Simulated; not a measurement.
Results of rVV10 (plane waves, PAW) for bcc Ba.

Numerical settings: plane-wave cutoff 520 eV, 16×16×16 k mesh, Fermi–Dirac smearing 0.05 eV, scalar-relativistic PAW data made under PBE.

Energies at three volumes about the minimum:

| V (Å³/atom) | E − E_lowest (meV/atom) |
|---|---|
| 58.442 | 0.71 |
| 59.635 | 0.00 |
| 60.828 | 0.78 |

Task: Fit a parabola by hand: where is the minimum, what lattice constant follows, and what is the bulk modulus?

Result: Slopes: (0.00 − 0.71)/(59.635 − 58.442) = -0.595 and (0.78 − 0.00)/(60.828 − 59.635) = 0.654 meV/Å³. Curvature E″ = 2 × (0.654 − (-0.595))/(60.828 − 58.442) = 1.047 meV/Å⁶. From the middle of the first interval, the slope vanishes at V0 = 59.0385 − (-0.595)/1.047 = 59.607 Å³/atom. B = V0 E″ = 59.607 × 1.047 meV/Å³ × 0.1602 GPa per meV/Å³ = 10.00 GPa. With 2 atoms in the cube, a = (2 × 59.607)^(1/3) = 4.922 Å. The full Birch–Murnaghan fit to all volumes gives V0 = 59.593 Å³/atom and B0 = 10.1 GPa.

Measured, for comparison: bulk modulus 9.3 GPa (corrected for temperature and zero-point phonon effects, sources range from 9.3 to 10.6; as tabulated in Levämäki et al. (2014), arXiv:1402.3671); lattice constant a 4.995 Å (low-temperature or extrapolated to 0 K; zero-point anharmonic expansion removed, sources range from 4.995 to 5.004; as tabulated in Csonka et al. (2009), arXiv:0903.4037). Computed less measured: bulk modulus +9 % (inside the range of the sources held).
